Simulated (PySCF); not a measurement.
# Si2H6O: core binding energies at several levels of theory, part 3 of 3

PySCF 2.14.0. Atoms count from 0.

## 14. Core-electron binding energies: SCAN, X2C

The job: settings as JSON, then the geometry in Å.

```
{"job": {"kind": "xps", "basis": "unc-def2-TZVP"}, "charge": 0, "multiplicity": 1}
Si    -1.560832    -0.243406     0.123709
O      0.068208    -0.256927     0.419260
Si     1.584497     0.197443    -0.064230
H     -1.923815     0.942309    -0.712150
H     -1.962287    -1.486709    -0.598992
H     -2.286000    -0.174992     1.424028
H      2.336149    -0.997167    -0.548318
H      1.495503     1.201383    -1.169217
H      2.306330     0.800945     1.092242
```

With the program's defaults for keys left out, this is: delta-SCF UKS SCAN, unc-def2-TZVP on the ionised atom, pcseg-1 elsewhere, spin-free X2C.

Log:

```text
ground state, core basis on atom 0 (Si), 125 functions
  cycle   1  E = -658.96655525  |g| = 7.15e-01
  cycle   2  E = -658.58499681  |g| = 1.55e+00
  cycle   3  E = -659.06019845  |g| = 8.34e-02
  cycle   4  E = -659.06189956  |g| = 2.51e-02
  cycle   5  E = -659.06206924  |g| = 3.01e-03
  cycle   6  E = -659.06207129  |g| = 9.64e-04
  cycle   7  E = -659.06206965  |g| = 2.15e-04
  E(ground) = -659.08615310 Eh
hole in Si 1s of atom 0
  cycle   1  E = -590.11154846  |g| = 4.34e+00
  cycle   2  E = -589.46545827  |g| = 2.35e+00
  cycle   3  E = -590.56139763  |g| = 9.41e-01
  cycle   4  E = -591.13885277  |g| = 1.98e-01
  cycle   5  E = -591.14018364  |g| = 1.97e-01
  cycle   6  E = -591.15412160  |g| = 6.06e-02
  cycle   7  E = -591.15562381  |g| = 8.40e-03
  cycle   8  E = -591.15566112  |g| = 1.34e-03
  cycle   9  E = -591.15566326  |g| = 4.02e-04
  E(ion) = -591.18783977 Eh   <S^2> = 0.7522   hole on atom = 1.000   binding energy = 1847.607 eV
hole in Si 2p of atom 0
  cycle   1  E = -654.77129858  |g| = 1.23e+00
  cycle   2  E = -654.71480041  |g| = 1.03e+00
  cycle   3  E = -655.04862178  |g| = 2.74e-01
  cycle   4  E = -655.07228424  |g| = 1.74e-01
  cycle   5  E = -655.08315250  |g| = 4.14e-02
  cycle   6  E = -655.08399285  |g| = 5.20e-03
  cycle   7  E = -655.08400313  |g| = 1.80e-03
  cycle   8  E = -655.08400497  |g| = 1.90e-04
  E(ion) = -655.11868761 Eh   <S^2> = 0.7514   hole on atom = 1.003   binding energy = 107.960 eV
  2p3/2 = 107.710 eV   2p1/2 = 108.333 eV
ground state, core basis on atom 1 (O), 112 functions
  cycle   1  E = -659.00353163  |g| = 1.94e-01
  cycle   2  E = -659.00070764  |g| = 1.45e-01
  cycle   3  E = -659.00175068  |g| = 1.27e-01
  cycle   4  E = -659.00450024  |g| = 4.41e-03
  cycle   5  E = -659.00450778  |g| = 5.29e-04
  cycle   6  E = -659.00450573  |g| = 1.12e-04
  E(ground) = -659.06719312 Eh
hole in O 1s of atom 1
  cycle   1  E = -638.40288415  |g| = 2.23e+00
  cycle   2  E = -637.98503086  |g| = 2.18e+00
  cycle   3  E = -639.19097951  |g| = 3.73e-01
  cycle   4  E = -639.22947759  |g| = 6.68e-02
  cycle   5  E = -639.23132039  |g| = 1.51e-02
  cycle   6  E = -639.23145594  |g| = 3.03e-03
  cycle   7  E = -639.23146297  |g| = 1.06e-03
  cycle   8  E = -639.23146427  |g| = 1.65e-04
  E(ion) = -639.29374301 Eh   <S^2> = 0.7619   hole on atom = 1.000   binding energy = 538.063 eV
```

It took 7 s on 1 thread of Arm Neoverse V2, shared host; peak memory 0.49 GiB.

The holes in one table. −ε is the ground-state orbital energy:

| hole | stands for | environment | ΔSCF (eV; 2p as the shell's mean) | −ε (eV) | ⟨S²⟩ | measured (eV) |
| --- | --- | --- | --- | --- | --- | --- |
| Si1s on Si0 | Si0, Si2 | silicon bonded to O, 3 H | 1847.61 | 1794.1 | 0.752 | – |
| Si2p on Si0 | Si0, Si2 | silicon bonded to O, 3 H | 107.92 | 96.8 | 0.751 | 107.81 |
| O1s on O1 | O1 | oxygen bonded to 2 Si | 538.06 | 516.6 | 0.762 | – |

Measured: gas; Motozaki, Otsuka, Endo, Chong, Polym. J. 2004, 36, 600.

Each hole run stands for the others of its class of like atoms.

With the spin-orbit splitting: Si0 2p3/2 107.71, 2p1/2 108.33 eV. The table gives each 2p level as the mean over the whole 2p shell (two parts 2p3/2, one part 2p1/2), which differs a little from the single hole in the log.

## 15. Core holes by ΔSCF: SCAN, non-relativistic

Same as in step 14 but for these lines:

```diff
@@ -1,2 +1,2 @@
-{"job": {"kind": "xps", "basis": "unc-def2-TZVP"}, "charge": 0, "multiplicity": 1}
+{"job": {"kind": "xps", "x2c": false}, "charge": 0, "multiplicity": 1}
 Si    -1.560832    -0.243406     0.123709
```

Method: delta-SCF UKS SCAN, pcX-2 on the ionised atom, pcseg-1 elsewhere, non-relativistic.

Log:

```text
ground state, core basis on atom 0 (Si), 122 functions
  cycle   1  E = -657.76322095  |g| = 7.69e-01
  cycle   2  E = -657.39841331  |g| = 1.53e+00
  cycle   3  E = -657.85448767  |g| = 1.32e-01
  cycle   4  E = -657.85821151  |g| = 3.35e-02
  cycle   5  E = -657.85844160  |g| = 3.92e-03
  cycle   6  E = -657.85844330  |g| = 1.33e-03
  cycle   7  E = -657.85844502  |g| = 2.79e-04
  E(ground) = -657.88413107 Eh
hole in Si 1s of atom 0
  cycle   1  E = -589.07480642  |g| = 4.32e+00
  cycle   2  E = -588.57519465  |g| = 2.30e+00
  cycle   3  E = -589.60566326  |g| = 8.72e-01
  cycle   4  E = -590.09914236  |g| = 1.70e-01
  cycle   5  E = -590.10808943  |g| = 1.09e-01
  cycle   6  E = -590.11157374  |g| = 6.07e-02
  cycle   7  E = -590.11302002  |g| = 7.54e-03
  cycle   8  E = -590.11304756  |g| = 1.23e-03
  cycle   9  E = -590.11304896  |g| = 4.01e-04
  E(ion) = -590.14545427 Eh   <S^2> = 0.7523   hole on atom = 1.000   binding energy = 1843.263 eV
hole in Si 2p of atom 0
  cycle   1  E = -653.56787375  |g| = 1.22e+00
  cycle   2  E = -653.52317327  |g| = 1.01e+00
  cycle   3  E = -653.84716566  |g| = 2.64e-01
  cycle   4  E = -653.87004818  |g| = 1.59e-01
  cycle   5  E = -653.87892026  |g| = 3.90e-02
  cycle   6  E = -653.87965518  |g| = 4.91e-03
  cycle   7  E = -653.87966436  |g| = 1.67e-03
  cycle   8  E = -653.87966661  |g| = 1.96e-04
  E(ion) = -653.91583720 Eh   <S^2> = 0.7513   hole on atom = 1.003   binding energy = 107.983 eV
  2p3/2 = 107.734 eV   2p1/2 = 108.352 eV
ground state, core basis on atom 1 (O), 111 functions
  cycle   1  E = -657.85006570  |g| = 7.91e-02
  cycle   2  E = -657.84796456  |g| = 1.26e-01
  cycle   3  E = -657.85077587  |g| = 1.95e-02
  cycle   4  E = -657.85083742  |g| = 3.61e-03
  cycle   5  E = -657.85084193  |g| = 3.18e-04
  E(ground) = -657.91360841 Eh
hole in O 1s of atom 1
  cycle   1  E = -637.26445524  |g| = 2.23e+00
  cycle   2  E = -636.84784342  |g| = 2.17e+00
  cycle   3  E = -638.05238813  |g| = 3.66e-01
  cycle   4  E = -638.09041789  |g| = 6.34e-02
  cycle   5  E = -638.09211503  |g| = 1.35e-02
  cycle   6  E = -638.09222611  |g| = 2.98e-03
  cycle   7  E = -638.09223284  |g| = 9.84e-04
  cycle   8  E = -638.09223360  |g| = 1.66e-04
  E(ion) = -638.15458711 Eh   <S^2> = 0.7618   hole on atom = 1.000   binding energy = 537.670 eV
```

Wall time 6.7 s (1 thread of Arm Neoverse V2, shared host); peak memory 0.49 GiB.

Binding energies by hole, beside the orbital energy of the ground state; the difference holds orbital relaxation and, for a density functional, its self-interaction error:

| hole | stands for | environment | ΔSCF (eV; 2p as the shell's mean) | −ε (eV) | ⟨S²⟩ | measured (eV) |
| --- | --- | --- | --- | --- | --- | --- |
| Si1s on Si0 | Si0, Si2 | silicon bonded to O, 3 H | 1843.26 | 1789.9 | 0.752 | – |
| Si2p on Si0 | Si0, Si2 | silicon bonded to O, 3 H | 107.94 | 96.8 | 0.751 | 107.81 |
| O1s on O1 | O1 | oxygen bonded to 2 Si | 537.67 | 516.2 | 0.762 | – |

Measured: gas; Motozaki, Otsuka, Endo, Chong, Polym. J. 2004, 36, 600.

Each hole run stands for the others of its class of like atoms.

With the spin-orbit splitting: Si0 2p3/2 107.73, 2p1/2 108.35 eV. The table gives each 2p level as the mean over the whole 2p shell (two parts 2p3/2, one part 2p1/2), which differs a little from the single hole in the log.

## 16. Results

The summary covers parts 1 to 3.

```
                                           quantity                  value
                                        point group                     C1
               rotational constants (main isotopes)  34.98, 2.90, 2.86 GHz
                  Si1s binding energies, SCAN/pcX-2         Si0 1847.61 eV
                  Si2p binding energies, SCAN/pcX-2          Si0 107.90 eV
                   O1s binding energies, SCAN/pcX-2           O1 538.04 eV
                Si1s binding energies, r2SCAN/pcX-2         Si0 1847.33 eV
                Si2p binding energies, r2SCAN/pcX-2          Si0 107.94 eV
                 O1s binding energies, r2SCAN/pcX-2           O1 537.96 eV
                 Si1s binding energies, B3LYP/pcX-2         Si0 1846.29 eV
                 Si2p binding energies, B3LYP/pcX-2          Si0 107.88 eV
                  O1s binding energies, B3LYP/pcX-2           O1 537.75 eV
                  Si1s binding energies, PBE0/pcX-2         Si0 1845.40 eV
                  Si2p binding energies, PBE0/pcX-2          Si0 107.51 eV
                   O1s binding energies, PBE0/pcX-2           O1 537.26 eV
                   Si1s binding energies, PBE/pcX-2         Si0 1844.23 eV
                   Si2p binding energies, PBE/pcX-2          Si0 107.17 eV
                    O1s binding energies, PBE/pcX-2           O1 537.01 eV
                  Si1s binding energies, TPSS/pcX-2         Si0 1846.64 eV
                  Si2p binding energies, TPSS/pcX-2          Si0 107.37 eV
                   O1s binding energies, TPSS/pcX-2           O1 537.93 eV
                    Si1s binding energies, HF/pcX-2         Si0 1848.61 eV
                    Si2p binding energies, HF/pcX-2          Si0 107.39 eV
                     O1s binding energies, HF/pcX-2           O1 537.26 eV
             Si1s binding energies, CAM-B3LYP/pcX-2         Si0 1846.74 eV
             Si2p binding energies, CAM-B3LYP/pcX-2          Si0 107.85 eV
              O1s binding energies, CAM-B3LYP/pcX-2           O1 537.81 eV
                  Si1s binding energies, SCAN/pcX-1         Si0 1847.74 eV
                  Si2p binding energies, SCAN/pcX-1          Si0 108.13 eV
                   O1s binding energies, SCAN/pcX-1           O1 538.18 eV
               Si1s binding energies, SCAN/cc-pCVTZ         Si0 1847.21 eV
               Si2p binding energies, SCAN/cc-pCVTZ          Si0 107.95 eV
                O1s binding energies, SCAN/cc-pCVTZ           O1 538.17 eV
              Si1s binding energies, SCAN/def2-TZVP         Si0 1851.48 eV
              Si2p binding energies, SCAN/def2-TZVP          Si0 108.17 eV
               O1s binding energies, SCAN/def2-TZVP           O1 538.78 eV
          Si1s binding energies, SCAN/unc-def2-TZVP         Si0 1847.61 eV
          Si2p binding energies, SCAN/unc-def2-TZVP          Si0 107.92 eV
           O1s binding energies, SCAN/unc-def2-TZVP           O1 538.06 eV
Si1s binding energies, SCAN/pcX-2, non-relativistic         Si0 1843.26 eV
Si2p binding energies, SCAN/pcX-2, non-relativistic          Si0 107.94 eV
 O1s binding energies, SCAN/pcX-2, non-relativistic           O1 537.67 eV
```

Single values in the summary come from the first run of each kind that ended normally (SCAN/pcX-2), which need not be the best level. The optimisation took 13 steps and gained 0.206 eV; among the close pairs (by a distance rule), Si0–O1 changed most, from 1.592 to 1.656 Å. At SCAN/pcX-2 the measured binding energy compared here is missed by +0.09 eV. At PBE/pcX-2 the measured binding energy compared here is missed by -0.64 eV. At HF/pcX-2 the measured binding energy compared here is missed by -0.42 eV. At SCAN/pcX-1 the measured binding energy compared here is missed by +0.32 eV. At SCAN/cc-pCVTZ the measured binding energy compared here is missed by +0.14 eV. At SCAN/unc-def2-TZVP the measured binding energy compared here is missed by +0.11 eV.
